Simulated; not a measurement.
**CH5Al+ (doublet): trial inputs and their diagnosis**

2 inputs are run for CH5Al+ (doublet) as typed; the log has to tell whether the result can be used and what must change.

Method: the settings change from run to run; program: unnamed code, Gaussian basis.

23 further runs of the same task are left out: 10 that didn't finish, 13 set aside as unsound or not needed. Runs told in other sessions of the task aren't counted.

## 1. What is computed

The geometry is a PBE0/def2-TZVP stationary point (not a proven minimum) of the parent state, kept for this charge and spin.

7 atoms, charge 1, spin multiplicity 2.

Atoms are counted from 1 here; the program's logs count them from 0.

Bond lengths: Al1–C2 2.244 Å, Al1–H3 1.654 Å, Al1–H4 1.602 Å, C2–H5 1.093 Å, C2–H6 1.083 Å, C2–H7 1.083 Å. Angles: C2–Al1–H3 69.3°, C2–Al1–H4 106.1°, H3–Al1–H4 115.8°, Al1–C2–H5 87.2°, Al1–C2–H6 108.7°, Al1–C2–H7 110.0°, H5–C2–H6 115.7°, H5–C2–H7 115.2°, H6–C2–H7 116.0°.

Geometry (Å):

```xyz
7
charge 1, multiplicity 2
Al   -0.0756    0.0440    0.7806
C     0.0338   -0.0741   -1.4575
H     0.7854    1.3182    0.1705
H     0.7928   -1.1841    1.3321
H    -0.4616   -1.0447   -1.3779
H    -0.5650    0.7250   -1.8764
H     1.0678   -0.1093   -1.7772
```

## 2. Try 1

in.yaml

```yaml
crystal:
  periodic: [false, false, false]
  atoms:
    - {symbol: Al, position_ang: [-0.075561, 0.043982, 0.780641]}
    - {symbol: C, position_ang: [0.033843, -0.074052, -1.457524]}
    - {symbol: H, position_ang: [0.785360, 1.318208, 0.170521]}
    - {symbol: H, position_ang: [0.792780, -1.184102, 1.332093]}
    - {symbol: H, position_ang: [-0.461553, -1.044708, -1.377941]}
    - {symbol: H, position_ang: [-0.564953, 0.725006, -1.876418]}
    - {symbol: H, position_ang: [1.067775, -0.109341, -1.777245]}
basis:
  gaussian: {orbitals: STO-3G, fitting: {mean_field: def2-universal-jkfit}}
total_charge: 1
magnetization: {spin_polarized: false, initial_magnetization: 1}
hamiltonian: {xc: pbe0}
correlation: {active_space: {window: {electrons: 3, orbitals: 3}}}
accuracy: high
scf: {lower_state_search: off}
```

Run with:

```bash
dft run in.yaml --threads 1 --pin off --events-out ev --progress --plain --max-ram 2393MiB
```

The log of the run:

```text
Error: invalid value for `correlation.active_space`: it starts from restricted Hartree–Fock orbitals; set hamiltonian.xc: hf without magnetization.spin_polarized
```

Wall time 0.03 s (1 thread of AMD EPYC 7B13, shared host).

What is wrong: The run was refused. An active space is asked on a functional's orbitals. To mend it, start from Hartree-Fock.

## 3. Try 2

in.yaml

```yaml
crystal:
  periodic: [false, false, false]
  atoms:
    - {symbol: Al, position_ang: [-0.075561, 0.043982, 0.780641]}
    - {symbol: C, position_ang: [0.033843, -0.074052, -1.457524]}
    - {symbol: H, position_ang: [0.785360, 1.318208, 0.170521]}
    - {symbol: H, position_ang: [0.792780, -1.184102, 1.332093]}
    - {symbol: H, position_ang: [-0.461553, -1.044708, -1.377941]}
    - {symbol: H, position_ang: [-0.564953, 0.725006, -1.876418]}
    - {symbol: H, position_ang: [1.067775, -0.109341, -1.777245]}
basis:
  gaussian: {orbitals: "6-31G*"}
total_charge: 1
magnetization: {spin_polarized: false, initial_magnetization: 1}
correlation: {method: mp2, frozen_orbitals: {Al: 0}}
```

Launched as before.

The log of the run:

```text
Functional definition: HF
  name "HF"
  cite "Fock, Z. Phys. 61, 126 (1930) doi:10.1007/BF01340294"
  parent pbe
  exchange = exact_x
  correlation = 0
Error: "frozen_orbitals" has no count for C
```

Run time: 0.06 s. Hardware: 1 thread of AMD EPYC 7B13, shared host.

What is wrong: The run was refused. The frozen-orbital counts are incomplete or too large. Cure: leave frozen_orbitals out, or give each element a count that its core has.

## 4. Summary

| try | level | ended | cause | time |
| --- | --- | --- | --- | --- |
| 1 | CASSCF(3,3)/STO-3G | refused | an active space is asked on a functional's orbitals | 0.03 s |
| 2 | MP2 on ROHF/6-31G* | refused | the frozen-orbital counts are incomplete or too large | 0.06 s |

2 refused.
